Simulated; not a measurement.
**PH₂+ (singlet): correlated methods under varied settings at scale of all distances = 2.399**

What do other methods and options give for PH₂+ (singlet) at this geometry, and how long do they take?

Program: an electronic-structure code, Gaussian basis. Level of theory: the settings change from run to run. These are calculated values, not measurements.

17 further runs of the same task are left out: 12 that didn't finish, 5 set aside as unsound or not needed.

## (1) The system

The geometry derives from a PBE0/def2-TZVP stationary point (not a proven minimum). All distances are scaled together.

3 atoms, charge 1, spin multiplicity 1.

Atoms are counted from 1 here; the program's logs count them from 0.

No contacts short enough for the rule that draws bonds.

## (2) CCSDT(Q)/B on RHF/def2-mTZVP

Contents of in.yaml:

```yaml
crystal:
  periodic: [false, false, false]
  atoms:
    - {symbol: P, position_ang: [0.000000, -0.145919, 0.000000]}
    - {symbol: H, position_ang: [0.000000, 2.242033, -2.460310]}
    - {symbol: H, position_ang: [0.000000, 2.242029, 2.460313]}
basis:
  gaussian: {orbitals: def2-mTZVP, point_charges: [{charge: 0.50, position_ang: [2.630, 0.363, -0.212]}]}
total_charge: 1
magnetization: {spin_polarized: false}
hamiltonian: {pseudopotentials: {relativity: none}}
correlation: {method: ccsdt_q_b, electrons: outside_noble_gas, diis_vectors: 4}
accuracy: high
```

Started as:

```
$ dft run in.yaml --threads 1 --pin off --events-out ev --progress --plain --max-ram 2393MiB
```

Output:

```text
Functional definition: HF
  name "HF"
  cite "Fock, Z. Phys. 61, 126 (1930) doi:10.1007/BF01340294"
  parent pbe
  exchange = exact_x
  correlation = 0
432 factors; integrals over basis functions are off by at most 3.2e-9 eV
mean field evaluation 1: about -9273.1448 eV, gradient 2.3e1 eV
mean field evaluation 2: about -9273.1458 eV, gradient 2.3e1 eV
mean field evaluation 4: about -9278.5516 eV, gradient 6.6e0 eV
mean field evaluation 8: about -9279.2625 eV, gradient 6.8e-1 eV
mean field evaluation 16: about -9279.2947 eV, gradient 3.0e-8 eV
mean field evaluation 32: about -9279.2945 eV, gradient 3.6e-2 eV
mean field evaluation 64: about -9279.2253 eV, gradient 3.0e0 eV
mean field evaluation 96: about -9279.2421 eV, gradient 4.4e-1 eV
mean field evaluation 128: about -9279.2585 eV, gradient 1.6e-1 eV
mean field evaluation 160: about -9271.3214 eV, gradient 2.4e1 eV
mean field evaluation 192: about -9279.2215 eV, gradient 6.8e-1 eV
mean field evaluation 224: about -9279.0349 eV, gradient 4.7e-2 eV
mean field evaluation 256: about -9277.0813 eV, gradient 1.4e-3 eV
mean field evaluation 288: about -9276.6152 eV, gradient 1.0e-4 eV
mean field evaluation 320: about -9273.1002 eV, gradient 7.6e0 eV
mean field evaluation 352: about -9272.6381 eV, gradient 1.6e0 eV
mean field evaluation 384: about -9279.0349 eV, gradient 2.0e-4 eV
mean field -9279.29470833 eV, -341.0077907991 hartree, gradient 4.0e-8 eV, S^2 0.000000; 15 other end points of the search recorded, 0 dependent functions left out; unrestricted orbitals would lower it
[... 12 lines left out ...]
determinant -9279.29470833 eV, -341.0077907991 hartree, with singles and doubles -9285.14289916 eV, -341.2227078483 hartree
determinant -9279.25917333 eV, -341.0064849122 hartree, with singles and doubles -9284.95500215 eV, -341.2158027603 hartree
determinant -9279.03490106 eV, -340.9982430580 hartree, with singles and doubles -9285.13422019 eV, -341.2223889019 hartree
determinant -9277.15285084 eV, -340.9290789883 hartree, with singles and doubles -9284.99025965 eV, -341.2170984497 hartree
determinant -9277.08133339 eV, -340.9264507704 hartree, with singles and doubles -9284.29887391 eV, -341.1916904925 hartree
determinant -9276.61515239 eV, -340.9093189347 hartree, with singles and doubles -9283.68742081 eV, -341.1692200054 hartree
determinant -9279.29470833 eV, -341.0077907991 hartree, with singles and doubles -9287.63763150 eV, -341.3143875707 hartree
determinant -9279.25917333 eV, -341.0064849122 hartree, with singles and doubles -9288.15850807 eV, -341.3335294316 hartree
determinant -9279.03490106 eV, -340.9982430580 hartree, with singles and doubles -9287.22152501 eV, -341.2990959391 hartree
determinant -9277.15285084 eV, -340.9290789883 hartree, with no singles and doubles
unrestricted determinant -9285.98049060 eV, -341.2534887659 hartree, S^2 1.9927
5 core orbitals not correlated: weight in the atoms' cores, before any rotation towards them, 1.000 or more for the frozen orbitals, at most 0.000 for the correlated occupied ones
[... 1 line left out ...]
second order -4.89699952 eV of doubles, -0.00000000 eV of singles
[... 295 lines left out ...]
perturbative correction -1.68262141 eV, -0.0618351962 hartree
WARN: the results are in doubt because among natural orbitals full CI differs from the method by +0.811 eV
Total energy: -9289.82695132 eV, -341.3948435900 hartree
In doubt: among natural orbitals full CI differs from the method by +0.811 eV
```

Wall time 21 s (1 thread of Intel Xeon at 2.50GHz, shared host).

From the report: correlation -10.5322 eV; T1 0.572; largest double amplitude 2.45. The program marks this result as in doubt; its last lines say why.

## (3) MRCISD+Q(6,4)/cc-pVDZ

Contents of in.yaml:

```yaml
crystal:
  periodic: [false, false, false]
  atoms:
    - {symbol: P, position_ang: [0.000000, -0.145919, 0.000000]}
    - {symbol: H, position_ang: [0.000000, 2.242033, -2.460310]}
    - {symbol: H, position_ang: [0.000000, 2.242029, 2.460313]}
basis:
  gaussian: {orbitals: cc-pVDZ}
total_charge: 1
correlation: {method: fic_mrcisd_q, electrons: all, active_space: {window: {electrons: 6, orbitals: 4}}}
scf: {lower_state_search: light}
```

Same command.

Output:

```text
Functional definition: HF
  name "HF"
  cite "Fock, Z. Phys. 61, 126 (1930) doi:10.1007/BF01340294"
  parent pbe
  exchange = exact_x
  correlation = 0
282 factors; integrals over basis functions are off by at most 2.2e-4 eV
mean field evaluation 1: about -9276.7599 eV, gradient 2.1e1 eV
mean field evaluation 2: about -9276.7596 eV, gradient 2.1e1 eV
mean field evaluation 4: about -9281.4893 eV, gradient 2.6e0 eV
mean field evaluation 8: about -9281.5280 eV, gradient 2.0e-1 eV
mean field evaluation 16: about -9262.2979 eV, gradient 1.9e1 eV
mean field evaluation 32: about -9281.5284 eV, gradient 6.2e-2 eV
mean field evaluation 64: about -9280.9304 eV, gradient 5.4e-1 eV
mean field evaluation 96: about -9281.5276 eV, gradient 8.9e-2 eV
mean field evaluation 128: about -9280.8866 eV, gradient 4.3e-5 eV
mean field evaluation 160: about -9280.9606 eV, gradient 8.8e0 eV
mean field evaluation 192: about -9281.5288 eV, gradient 3.6e-6 eV
mean field -9281.52881722 eV, -341.0898927867 hartree, gradient 5.3e-6 eV, S^2 0.000000; 16 other end points of the search recorded, 0 dependent functions left out; unrestricted orbitals would lower it
reference -9281.52881722 eV, -341.0898927867 hartree; 8, 8 occupied and 20, 20 virtual orbitals, 282 factors
state -9286.27986602 eV, -341.2644906096 hartree
contracted CI cycle   1: correlation 0.00000000 eV, 0.0000000000 hartree, residual 1.17e1 eV
contracted CI cycle   2: correlation -2.26336709 eV, -0.0831772065 hartree, residual 4.43e0 eV
contracted CI cycle   3: correlation -2.43975416 eV, -0.0896593115 hartree, residual 1.82e0 eV
contracted CI cycle   4: correlation -2.50367390 eV, -0.0920083189 hartree, residual 1.22e0 eV
contracted CI cycle   5: correlation -2.56603829 eV, -0.0943001678 hartree, residual 1.40e0 eV
contracted CI cycle   6: correlation -2.61466261 eV, -0.0960870786 hartree, residual 7.18e-1 eV
contracted CI cycle   7: correlation -2.61959506 eV, -0.0962683427 hartree, residual 2.22e-1 eV
contracted CI cycle   8: correlation -2.61991704 eV, -0.0962801752 hartree, residual 3.96e-2 eV
contracted CI cycle   9: correlation -2.61993086 eV, -0.0962806831 hartree, residual 1.10e-2 eV
contracted CI cycle  10: correlation -2.61993219 eV, -0.0962807322 hartree, residual 4.68e-3 eV
contracted CI cycle  11: correlation -2.61993241 eV, -0.0962807403 hartree, residual 2.18e-3 eV
contracted CI cycle  12: correlation -2.61993253 eV, -0.0962807447 hartree, residual 2.25e-3 eV
contracted CI cycle  13: correlation -2.61993263 eV, -0.0962807483 hartree, residual 1.78e-3 eV
contracted CI cycle  14: correlation -2.61993266 eV, -0.0962807495 hartree, residual 7.38e-4 eV
contracted CI cycle  15: correlation -2.61993268 eV, -0.0962807500 hartree, residual 8.47e-4 eV
contracted CI cycle  16: correlation -2.61993270 eV, -0.0962807508 hartree, residual 1.02e-3 eV
contracted CI cycle  17: correlation -2.61993272 eV, -0.0962807515 hartree, residual 6.32e-4 eV
contracted CI cycle  18: correlation -2.61993272 eV, -0.0962807516 hartree, residual 2.04e-4 eV
state -9286.27986602 eV, -341.2644906096 hartree; corrected -9289.40949225 eV, -341.3795022524 hartree
state -9284.92365492 eV, -341.2146507710 hartree
contracted CI cycle   1: correlation 0.00000000 eV, 0.0000000000 hartree, residual 1.28e1 eV
contracted CI cycle   2: correlation -3.66418682 eV, -0.1346563820 hartree, residual 4.87e0 eV
contracted CI cycle   3: correlation -4.36682599 eV, -0.1604778952 hartree, residual 2.84e0 eV
contracted CI cycle   4: correlation -4.59735405 eV, -0.1689496451 hartree, residual 1.26e0 eV
contracted CI cycle   5: correlation -4.63225978 eV, -0.1702324070 hartree, residual 4.38e-1 eV
contracted CI cycle   6: correlation -4.63622260 eV, -0.1703780381 hartree, residual 1.96e-1 eV
contracted CI cycle   7: correlation -4.63692454 eV, -0.1704038338 hartree, residual 7.73e-2 eV
contracted CI cycle   8: correlation -4.63708431 eV, -0.1704097051 hartree, residual 3.53e-2 eV
contracted CI cycle   9: correlation -4.63712550 eV, -0.1704112191 hartree, residual 2.28e-2 eV
contracted CI cycle  10: correlation -4.63713509 eV, -0.1704115714 hartree, residual 7.69e-3 eV
contracted CI cycle  11: correlation -4.63713620 eV, -0.1704116123 hartree, residual 2.51e-3 eV
contracted CI cycle  12: correlation -4.63713634 eV, -0.1704116174 hartree, residual 1.31e-3 eV
contracted CI cycle  13: correlation -4.63713639 eV, -0.1704116190 hartree, residual 7.94e-4 eV
contracted CI cycle  14: correlation -4.63713640 eV, -0.1704116195 hartree, residual 2.93e-4 eV
contracted CI cycle  15: correlation -4.63713640 eV, -0.1704116196 hartree, residual 1.13e-4 eV
contracted CI cycle  16: correlation -4.63713640 eV, -0.1704116196 hartree, residual 5.74e-5 eV
state -9284.92365492 eV, -341.2146507710 hartree; corrected -9292.10235835 eV, -341.4784632560 hartree
state -9284.92365492 eV, -341.2146507710 hartree; corrected -9292.10235835 eV, -341.4784632560 hartree
WARN: the results are in doubt because another end's mean lies 1.356 eV lower, and its corrected mean 2.693 eV higher
Total energy: -9292.10235835 eV, -341.4784632560 hartree
In doubt: another end's mean lies 1.356 eV lower, and its corrected mean 2.693 eV higher
```

It took 5.5 s on 1 thread of Intel Xeon at 2.50GHz, shared host.

From the report: 16 determinants; active occupations 2.00, 2.00, 1.23, 0.77. The program marks this result as in doubt; its last lines say why.

## (4) CCSD(T) on RHF/def2-mTZVP

Contents of in.yaml:

```yaml
crystal:
  periodic: [false, false, false]
  atoms:
    - {symbol: P, position_ang: [0.000000, -0.145919, 0.000000]}
    - {symbol: H, position_ang: [0.000000, 2.242033, -2.460310]}
    - {symbol: H, position_ang: [0.000000, 2.242029, 2.460313]}
basis:
  gaussian: {orbitals: def2-mTZVP}
total_charge: 1
magnetization: {spin_polarized: false}
hamiltonian: {pseudopotentials: {relativity: none}}
correlation: {method: ccsd_t, electrons: all}
```

Same command.

Output:

```text
Functional definition: HF
  name "HF"
  cite "Fock, Z. Phys. 61, 126 (1930) doi:10.1007/BF01340294"
  parent pbe
  exchange = exact_x
  correlation = 0
247 factors; integrals over basis functions are off by at most 4.5e-4 eV
mean field evaluation 1: about -9276.9734 eV, gradient 2.2e1 eV
mean field evaluation 2: about -9276.9737 eV, gradient 2.2e1 eV
mean field evaluation 4: about -9281.5279 eV, gradient 2.2e0 eV
mean field evaluation 8: about -9281.5556 eV, gradient 2.1e-1 eV
mean field evaluation 16: about -9281.5291 eV, gradient 3.8e-1 eV
mean field evaluation 32: about -9281.5556 eV, gradient 2.2e-1 eV
mean field evaluation 64: about -9280.9220 eV, gradient 1.7e-1 eV
mean field evaluation 96: about -9281.5595 eV, gradient 1.3e-4 eV
mean field evaluation 128: about -9281.5530 eV, gradient 7.9e-1 eV
mean field evaluation 160: about -9281.5591 eV, gradient 2.9e-2 eV
mean field evaluation 192: about -9280.9535 eV, gradient 1.2e-5 eV
mean field evaluation 224: about -9280.9223 eV, gradient 1.2e-3 eV
mean field evaluation 256: about -9278.4827 eV, gradient 5.8e0 eV
mean field evaluation 288: about -9279.7051 eV, gradient 3.1e-4 eV
mean field evaluation 320: about -9279.8315 eV, gradient 1.9e-1 eV
mean field evaluation 352: about -9279.0966 eV, gradient 5.4e0 eV
mean field evaluation 384: about -9279.0000 eV, gradient 5.7e0 eV
mean field evaluation 416: about -9279.8284 eV, gradient 5.1e0 eV
mean field evaluation 448: about -9279.2161 eV, gradient 2.1e0 eV
mean field evaluation 480: about -9278.9599 eV, gradient 1.3e-4 eV
mean field evaluation 512: about -9279.8285 eV, gradient 1.4e-1 eV
mean field evaluation 544: about -9279.9637 eV, gradient 5.1e0 eV
mean field evaluation 576: about -9279.0410 eV, gradient 4.5e-5 eV
mean field evaluation 608: about -9280.9535 eV, gradient 7.3e-3 eV
mean field -9281.55954908 eV, -341.0910221616 hartree, gradient 2.9e-6 eV, S^2 0.000000; 21 other end points of the search recorded, 0 dependent functions left out; unrestricted orbitals would lower it
mean field evaluation 640: about -9282.4038 eV, gradient 9.3e0 eV
mean field evaluation 672: about -9280.3416 eV, gradient 5.3e0 eV
mean field evaluation 704: about -9287.9767 eV, gradient 1.9e-2 eV
mean field evaluation 736: about -9287.9811 eV, gradient 1.8e-1 eV
mean field evaluation 768: about -9287.9810 eV, gradient 7.4e-3 eV
mean field evaluation 800: about -9288.4600 eV, gradient 1.1e0 eV
mean field evaluation 832: about -9281.5550 eV, gradient 2.0e-2 eV
mean field evaluation 864: about -9288.4775 eV, gradient 9.5e-3 eV
mean field evaluation 896: about -9288.4759 eV, gradient 6.8e-2 eV
mean field evaluation 928: about -9288.4775 eV, gradient 1.6e-2 eV
mean field evaluation 960: about -9287.9815 eV, gradient 1.1e-2 eV
mean field evaluation 992: about -9287.8186 eV, gradient 4.2e0 eV
mean field evaluation 1024: about -9288.4775 eV, gradient 1.4e-2 eV
mean field evaluation 1056: about -9287.9767 eV, gradient 1.2e-4 eV
determinant -9281.55954908 eV, -341.0910221616 hartree, with singles and doubles -9289.58774008 eV, -341.3860527393 hartree
determinant -9280.95353683 eV, -341.0687516222 hartree, with singles and doubles -9287.85783569 eV, -341.3224799254 hartree
determinant -9280.92226933 eV, -341.0676025629 hartree, with singles and doubles -9287.81997056 eV, -341.3210884076 hartree
determinant -9279.82859235 eV, -341.0274106753 hartree, with singles and doubles -9289.42999816 eV, -341.3802558305 hartree
determinant -9279.70508851 eV, -341.0228719928 hartree, with singles and doubles -9289.03103652 eV, -341.3655942607 hartree
determinant -9279.04100368 eV, -340.9984673253 hartree, with singles and doubles -9288.52965904 eV, -341.3471689782 hartree
determinant -9278.95986859 eV, -340.9954856658 hartree, with singles and doubles -9288.42452129 eV, -341.3433052370 hartree
determinant -9281.55954908 eV, -341.0910221616 hartree, with singles and doubles -9290.74474302 eV, -341.4285718131 hartree
determinant -9279.82859235 eV, -341.0274106753 hartree, with singles and doubles -9289.68917631 eV, -341.3897804519 hartree
mean field evaluation 1088: about -9281.5595 eV, gradient 1.7e-2 eV
unrestricted determinant -9288.47749141 eV, -341.3452518532 hartree, S^2 1.9953
reference -9281.55954908 eV, -341.0910221616 hartree; 8, 8 occupied and 20, 20 virtual orbitals, 247 factors
second order -6.16626894 eV of doubles, -0.00000000 eV of singles
cycle   1  -6.00125477 eV  change    -1.2e0 eV  update   2.4e-1
cycle   2  -6.83845799 eV  change   -8.4e-1 eV  update   1.7e-1
cycle   3  -7.35295414 eV  change   -5.1e-1 eV  update   1.4e-1
cycle   4  -7.75182629 eV  change   -4.0e-1 eV  update   1.1e-1
cycle   5  -8.02819111 eV  change   -2.8e-1 eV  update   9.1e-2
cycle   6  -8.24197010 eV  change   -2.1e-1 eV  update   7.5e-2
cycle   7  -8.39805949 eV  change   -1.6e-1 eV  update   6.3e-2
cycle   8  -8.52011606 eV  change   -1.2e-1 eV  update   5.3e-2
cycle   9  -8.99313001 eV  change   -4.7e-1 eV  update   4.4e-2
cycle  10  -8.94151538 eV  change    5.2e-2 eV  update   1.9e-2
cycle  11  -8.94757853 eV  change   -6.1e-3 eV  update   1.7e-2
cycle  12  -9.07714453 eV  change   -1.3e-1 eV  update   1.5e-2
cycle  13  -9.21396373 eV  change   -1.4e-1 eV  update   8.4e-3
cycle  14  -9.26349312 eV  change   -5.0e-2 eV  update   1.3e-2
cycle  15  -9.18905362 eV  change    7.4e-2 eV  update   1.1e-2
cycle  16  -9.17132857 eV  change    1.8e-2 eV  update   2.3e-3
cycle  17  -9.18616635 eV  change   -1.5e-2 eV  update   1.4e-3
cycle  18  -9.18488690 eV  change    1.3e-3 eV  update   2.6e-4
cycle  19  -9.18530474 eV  change   -4.2e-4 eV  update   1.2e-4
cycle  20  -9.18528967 eV  change    1.5e-5 eV  update   3.7e-5
cycle  21  -9.18520391 eV  change    8.6e-5 eV  update   1.6e-5
cycle  22  -9.18519216 eV  change    1.2e-5 eV  update   4.1e-6
cycle  23  -9.18519563 eV  change   -3.5e-6 eV  update   1.7e-6
perturbative correction -1.85087802 eV, -0.0680185125 hartree
WARN: the results are in doubt because among natural orbitals full CI differs from the method by +1.330 eV
Total energy: -9292.59562272 eV, -341.4965903876 hartree
In doubt: among natural orbitals full CI differs from the method by +1.330 eV
```

It took 8.5 s on 1 thread of Intel Xeon at 2.50GHz, shared host.

From the report: correlation -11.0361 eV; T1 0.112; largest double amplitude 0.64. The program marks this result as in doubt; its last lines say why.

(Continued in part 2 of 2.)
